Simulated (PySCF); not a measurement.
PySCF input (TPSSh/def2-TZVPD):

```python
from pyscf import gto, scf, dft

mol = gto.M(
    atom='''
    C     0.05391172    0.80080368   -0.10182354
    N    -0.07202677   -0.70518643   -0.08531619
    H     0.20860883   -1.14742715    0.80112789
    H    -1.05121284   -0.94323814   -0.19400284
    H    -0.09433519    1.20392142    0.92877463
    H     1.11765621    1.01822688   -0.32774514
    ''',
    basis='def2-tzvpd',
    charge=-1,
    spin=0,
    verbose=4,
)

mf = dft.RKS(mol, xc='tpssh').density_fit(auxbasis='def2-universal-jkfit')
mf.grids.level = 3
mf.conv_tol = 1e-9
mf.max_cycle = 100
mf.max_memory = 1500
mf.kernel()
if not mf.converged:
    mf = mf.newton()
    mf.kernel(mf.make_rdm1())
mf.analyze()
```

Output:

```
PySCF version 2.14.0

[INPUT] verbose = 4
[INPUT] num. atoms = 6
[INPUT] num. electrons = 18
[INPUT] charge = -1
[INPUT] spin (= nelec alpha-beta = 2S) = 0
[INPUT] symmetry False subgroup None
[INPUT] Mole.unit = angstrom
[INPUT] Symbol           X                Y                Z      unit          X                Y                Z       unit  Magmom
[INPUT]  1 C      0.053911720000   0.800803680000  -0.101823540000 AA    0.101878385704   1.513299634744  -0.192418603634 Bohr   0.0
[INPUT]  2 N     -0.072026770000  -0.705186430000  -0.085316190000 AA   -0.136110868937  -1.332609219460  -0.161224233091 Bohr   0.0
[INPUT]  3 H      0.208608830000  -1.147427150000   0.801127890000 AA    0.394213555866  -2.168323061390   1.513912302851 Bohr   0.0
[INPUT]  4 H     -1.051212840000  -0.943238140000  -0.194002840000 AA   -1.986504366226  -1.782461754844  -0.366612234988 Bohr   0.0
[INPUT]  5 H     -0.094335190000   1.203921420000   0.928774630000 AA   -0.178267673009   2.275081759297   1.755129682144 Bohr   0.0
[INPUT]  6 H      1.117656210000   1.018226880000  -0.327745140000 AA    2.112064138319   1.924169935870  -0.619348553257 Bohr   0.0

nuclear repulsion = 35.5848260071431
number of shells = 46
number of NR pGTOs = 148
number of NR cGTOs = 110
basis = def2-tzvpd
ecp = {}

******** <class 'pyscf.df.df_jk.DFRKS'> ********
method = DFRKS
initial guess = minao
damping factor = 0
level_shift factor = 0
DIIS = <class 'pyscf.scf.diis.CDIIS'>
diis_start_cycle = 1
diis_space = 8
diis_damp = 0
SCF conv_tol = 1e-09
SCF conv_tol_grad = None
SCF max_cycles = 100
direct_scf = False
XC library pyscf.dft.libxc version 7.1.2
    S. Lehtola, C. Steigemann, M. J. T. Oliveira, and M. A. L. Marques,  SoftwareX 7, 1–5 (2018)
XC functionals = tpssh
    V. N. Staroverov, G. E. Scuseria, J. Tao, and J. P. Perdew,  J. Chem. Phys. 119, 12129 (2003)
radial grids:
    Treutler-Ahlrichs [JCP 102, 346 (1995); DOI:10.1063/1.469408] (M4) radial grids

becke partition: Becke, JCP 88, 2547 (1988); DOI:10.1063/1.454033
pruning grids: <function nwchem_prune>
grids dens level: 3
symmetrized grids: False
atomic radii adjust function: <function treutler_atomic_radii_adjust>
small_rho_cutoff = 0
Set gradient conv threshold to 3.16228e-05
Initial guess from minao.
tot grids = 67256
******** <class 'pyscf.df.df.DF'> ********
auxbasis = def2-universal-jkfit
init E= -95.1049179726518
  HOMO = -0.221732446669847  LUMO = -0.0110351350691405  gap/eV = 5.73337
cycle= 1 E= -95.0858080838449  delta_E= 0.0191  |g|= 0.626  |ddm|= 1.77
  HOMO = 0.194378571522602  LUMO = 0.224225703651457  gap/eV = 0.81218
cycle= 2 E= -94.0682908087104  delta_E= 1.02  |g|= 1.55  |ddm|=  106
  HOMO = 0.0483088730225987  LUMO = 0.164565992309971  gap/eV = 3.16352
cycle= 3 E= -95.1967826737283  delta_E= -1.13  |g|= 0.241  |ddm|=  105
  HOMO = 0.0856876956759294  LUMO = 0.168212359593906  gap/eV = 2.24561
cycle= 4 E= -95.210533711839  delta_E= -0.0138  |g|= 0.142  |ddm|= 2.95
  HOMO = 0.0852863046162113  LUMO = 0.170455604543057  gap/eV = 2.31757
cycle= 5 E= -95.2147006991505  delta_E= -0.00417  |g|= 0.0357  |ddm|= 0.336
  HOMO = 0.0880670062459501  LUMO = 0.172529429707624  gap/eV = 2.29834
cycle= 6 E= -95.2150160758254  delta_E= -0.000315  |g|= 0.00381  |ddm|= 0.623
  HOMO = 0.0876726569051911  LUMO = 0.172356127844304  gap/eV = 2.30435
cycle= 7 E= -95.2150196109781  delta_E= -3.54e-06  |g|= 0.000908  |ddm|= 0.0493
  HOMO = 0.0876684497206099  LUMO = 0.172396278112098  gap/eV = 2.30556
cycle= 8 E= -95.2150198075619  delta_E= -1.97e-07  |g|= 0.000226  |ddm|= 0.0157
  HOMO = 0.087664737307847  LUMO = 0.172386228871057  gap/eV = 2.30539
cycle= 9 E= -95.2150198207549  delta_E= -1.32e-08  |g|= 6.24e-05  |ddm|= 0.00372
  HOMO = 0.0876563097798737  LUMO = 0.172384939157047  gap/eV = 2.30558
cycle= 10 E= -95.2150198218934  delta_E= -1.14e-09  |g|= 1.44e-05  |ddm|= 0.000347
  HOMO = 0.0876526496125365  LUMO = 0.172384581138613  gap/eV = 2.30567
cycle= 11 E= -95.2150198219666  delta_E= -7.32e-11  |g|= 1.85e-06  |ddm|= 0.000196
  HOMO = 0.0876529504004537  LUMO = 0.17238442822751  gap/eV = 2.30566
Extra cycle  E= -95.215019821967  delta_E= -4.26e-13  |g|= 2.19e-06  |ddm|= 4.95e-05
converged SCF energy = -95.215019821967
**** SCF Summaries ****
Total Energy =                         -95.215019821966990
Nuclear Repulsion Energy =              35.584826007143072
One-electron Energy =                 -202.512605899650254
Two-electron Energy =                   71.712760070540185
Two-electron Coulomb Energy =           85.692016188367958
DFT Exchange-Correlation Energy =      -13.979256117827767
HOMO-LUMO gap [eV] =                     2.305660951197088
**** MO energy ****
MO #1   energy= -14.0099995165652  occ= 2
MO #2   energy= -9.84209116962798  occ= 2
MO #3   energy= -0.604937774241684 occ= 2
MO #4   energy= -0.350045503643784 occ= 2
MO #5   energy= -0.22470314143392  occ= 2
MO #6   energy= -0.153287617359723 occ= 2
MO #7   energy= -0.11253571297155  occ= 2
MO #8   energy= 0.0042244048265303 occ= 2
MO #9   energy= 0.0876529504004537 occ= 2
MO #10  energy= 0.17238442822751   occ= 0
MO #11  energy= 0.198817599807177  occ= 0
MO #12  energy= 0.235122251649288  occ= 0
MO #13  energy= 0.253157833646551  occ= 0
MO #14  energy= 0.290101027795402  occ= 0
MO #15  energy= 0.297523685830588  occ= 0
MO #16  energy= 0.304273571291832  occ= 0
MO #17  energy= 0.316272656893136  occ= 0
MO #18  energy= 0.337694657680586  occ= 0
MO #19  energy= 0.3765659971664    occ= 0
MO #20  energy= 0.386138009553081  occ= 0
MO #21  energy= 0.389985093806784  occ= 0
MO #22  energy= 0.394641200977091  occ= 0
MO #23  energy= 0.417354404938763  occ= 0
MO #24  energy= 0.430493164080303  occ= 0
MO #25  energy= 0.454714808213793  occ= 0
MO #26  energy= 0.462085481305288  occ= 0
MO #27  energy= 0.48898137315404   occ= 0
MO #28  energy= 0.491011512477819  occ= 0
MO #29  energy= 0.496218186500418  occ= 0
MO #30  energy= 0.516523453687813  occ= 0
MO #31  energy= 0.542252889063572  occ= 0
MO #32  energy= 0.553653510298868  occ= 0
MO #33  energy= 0.579475977782899  occ= 0
MO #34  energy= 0.594458879811236  occ= 0
MO #35  energy= 0.604934912332634  occ= 0
MO #36  energy= 0.643115410504848  occ= 0
MO #37  energy= 0.678060609830055  occ= 0
MO #38  energy= 0.700767227965983  occ= 0
MO #39  energy= 0.71323535162956   occ= 0
MO #40  energy= 0.7177469591595    occ= 0
MO #41  energy= 0.758377147679138  occ= 0
MO #42  energy= 0.794124238577645  occ= 0
MO #43  energy= 0.837682108244621  occ= 0
MO #44  energy= 0.87611466261971   occ= 0
MO #45  energy= 0.921134866375692  occ= 0
MO #46  energy= 0.921694866920868  occ= 0
MO #47  energy= 0.954653084898958  occ= 0
MO #48  energy= 0.987206071410053  occ= 0
MO #49  energy= 1.02382680113097   occ= 0
MO #50  energy= 1.09731768360231   occ= 0
MO #51  energy= 1.1783872252578    occ= 0
MO #52  energy= 1.23777742712445   occ= 0
MO #53  energy= 1.29086159489241   occ= 0
MO #54  energy= 1.31588825174286   occ= 0
MO #55  energy= 1.42579656229507   occ= 0
MO #56  energy= 1.58283099631011   occ= 0
MO #57  energy= 1.60863666774759   occ= 0
MO #58  energy= 1.66510905549557   occ= 0
MO #59  energy= 1.70177492712468   occ= 0
MO #60  energy= 1.85647339873393   occ= 0
MO #61  energy= 1.91137647147639   occ= 0
MO #62  energy= 1.94540701931999   occ= 0
MO #63  energy= 2.0048177416753    occ= 0
MO #64  energy= 2.03370247352576   occ= 0
MO #65  energy= 2.11620629831263   occ= 0
MO #66  energy= 2.15586513738354   occ= 0
MO #67  energy= 2.25134229483781   occ= 0
MO #68  energy= 2.26723331001008   occ= 0
MO #69  energy= 2.29818601350424   occ= 0
MO #70  energy= 2.38408511260529   occ= 0
MO #71  energy= 2.42043673865914   occ= 0
MO #72  energy= 2.44710344047694   occ= 0
MO #73  energy= 2.580033367595     occ= 0
MO #74  energy= 2.63373307112017   occ= 0
MO #75  energy= 2.68362233162076   occ= 0
MO #76  energy= 2.72992822948943   occ= 0
MO #77  energy= 2.88927522006383   occ= 0
MO #78  energy= 2.95277588894094   occ= 0
MO #79  energy= 3.00334765575543   occ= 0
MO #80  energy= 3.03524120762455   occ= 0
MO #81  energy= 3.06958983977218   occ= 0
MO #82  energy= 3.14980395878836   occ= 0
MO #83  energy= 3.27364833241228   occ= 0
MO #84  energy= 3.34931185385007   occ= 0
MO #85  energy= 3.38333266049484   occ= 0
MO #86  energy= 3.42131217212832   occ= 0
MO #87  energy= 3.45274991962324   occ= 0
MO #88  energy= 3.56703998847255   occ= 0
MO #89  energy= 3.62320266769846   occ= 0
MO #90  energy= 3.74938213852082   occ= 0
MO #91  energy= 3.78810990393198   occ= 0
MO #92  energy= 3.92450011200376   occ= 0
MO #93  energy= 4.09534006938655   occ= 0
MO #94  energy= 4.13921655075726   occ= 0
MO #95  energy= 4.50566754253685   occ= 0
MO #96  energy= 4.52582097216422   occ= 0
MO #97  energy= 4.57058456209798   occ= 0
MO #98  energy= 4.67034085677404   occ= 0
MO #99  energy= 5.00305825194966   occ= 0
MO #100 energy= 5.03898548795803   occ= 0
MO #101 energy= 5.05752788190116   occ= 0
MO #102 energy= 5.13502285468197   occ= 0
MO #103 energy= 5.3345735399428    occ= 0
MO #104 energy= 5.34363133871909   occ= 0
MO #105 energy= 5.40486695738554   occ= 0
MO #106 energy= 5.61213866184181   occ= 0
MO #107 energy= 5.86108073789332   occ= 0
MO #108 energy= 6.12076502445988   occ= 0
MO #109 energy= 22.4705165332435   occ= 0
MO #110 energy= 32.4190253799796   occ= 0
 ** Mulliken pop on meta-lowdin orthogonal AOs  **
 ** Mulliken pop  **
pop of  0 C 1s            1.99994
pop of  0 C 2s            1.22680
pop of  0 C 3s            0.01113
pop of  0 C 4s            0.00403
pop of  0 C 5s            0.00409
pop of  0 C 6s            0.00257
pop of  0 C 2px           1.25485
pop of  0 C 2py           0.86381
pop of  0 C 2pz           1.26783
pop of  0 C 3px           0.01655
pop of  0 C 3py           0.00769
pop of  0 C 3pz           0.01736
pop of  0 C 4px           0.00392
pop of  0 C 4py           0.00179
pop of  0 C 4pz           0.00437
pop of  0 C 3dxy          0.00090
pop of  0 C 3dyz          0.00215
pop of  0 C 3dz^2         0.00212
pop of  0 C 3dxz          0.00080
pop of  0 C 3dx2-y2       0.00232
pop of  0 C 4dxy          0.00147
pop of  0 C 4dyz          0.00216
pop of  0 C 4dz^2         0.00010
pop of  0 C 4dxz          0.00015
pop of  0 C 4dx2-y2       0.00028
pop of  0 C 5dxy          0.00351
pop of  0 C 5dyz          0.00596
pop of  0 C 5dz^2         0.00004
pop of  0 C 5dxz          0.00049
pop of  0 C 5dx2-y2       0.00125
pop of  0 C 4f-3          0.00023
pop of  0 C 4f-2          0.00013
pop of  0 C 4f-1          0.00027
pop of  0 C 4f+0          0.00017
pop of  0 C 4f+1          0.00015
pop of  0 C 4f+2          0.00012
pop of  0 C 4f+3          0.00015
pop of  1 N 1s            1.99995
pop of  1 N 2s            1.38752
pop of  1 N 3s            0.00647
pop of  1 N 4s            0.00275
pop of  1 N 5s            0.00325
pop of  1 N 6s            0.00147
pop of  1 N 2px           1.33786
pop of  1 N 2py           1.27083
pop of  1 N 2pz           1.48233
pop of  1 N 3px           0.00607
pop of  1 N 3py           0.00504
pop of  1 N 3pz           0.01093
pop of  1 N 4px           0.00068
pop of  1 N 4py           0.00026
pop of  1 N 4pz           0.00082
pop of  1 N 3dxy          0.00152
pop of  1 N 3dyz          0.00229
pop of  1 N 3dz^2         0.00238
pop of  1 N 3dxz          0.00175
pop of  1 N 3dx2-y2       0.00194
pop of  1 N 4dxy          0.00101
pop of  1 N 4dyz          0.00140
pop of  1 N 4dz^2         0.00017
pop of  1 N 4dxz          0.00039
pop of  1 N 4dx2-y2       0.00045
pop of  1 N 5dxy          0.00302
pop of  1 N 5dyz          0.00517
pop of  1 N 5dz^2         0.00025
pop of  1 N 5dxz          0.00017
pop of  1 N 5dx2-y2       0.00075
pop of  1 N 4f-3          0.00031
pop of  1 N 4f-2          0.00012
pop of  1 N 4f-1          0.00034
pop of  1 N 4f+0          0.00008
pop of  1 N 4f+1          0.00036
pop of  1 N 4f+2          0.00008
pop of  1 N 4f+3          0.00018
pop of  2 H 1s            0.84978
pop of  2 H 2s            0.00432
pop of  2 H 3s            0.00307
pop of  2 H 2px           0.00374
pop of  2 H 2py           0.00406
pop of  2 H 2pz           0.00467
pop of  2 H 3px           0.00200
pop of  2 H 3py           0.00313
pop of  2 H 3pz           0.00430
pop of  3 H 1s            0.80116
pop of  3 H 2s            0.00663
pop of  3 H 3s            0.00324
pop of  3 H 2px           0.00275
pop of  3 H 2py           0.00298
pop of  3 H 2pz           0.00570
pop of  3 H 3px           0.00273
pop of  3 H 3py           0.00256
pop of  3 H 3pz           0.00342
pop of  4 H 1s            0.99005
pop of  4 H 2s            0.00279
pop of  4 H 3s            0.00141
pop of  4 H 2px           0.00716
pop of  4 H 2py           0.00161
pop of  4 H 2pz           0.00679
pop of  4 H 3px           0.00783
pop of  4 H 3py           0.00173
pop of  4 H 3pz           0.01056
pop of  5 H 1s            0.96697
pop of  5 H 2s            0.00317
pop of  5 H 3s            0.00142
pop of  5 H 2px           0.00692
pop of  5 H 2py           0.00162
pop of  5 H 2pz           0.00708
pop of  5 H 3px           0.01039
pop of  5 H 3py           0.00248
pop of  5 H 3pz           0.00775
 ** Mulliken atomic charges  **
charge of    0C =     -0.71164
charge of    1N =     -0.54036
charge of    2H =      0.12092
charge of    3H =      0.16882
charge of    4H =     -0.02994
charge of    5H =     -0.00780

WARN: System has nonzero charge -1; the dipole moment is origin-dependent.
Location of origin: [0. 0. 0.]

Dipole moment(X, Y, Z, Debye):  0.06820, -3.16095,  2.25988
```
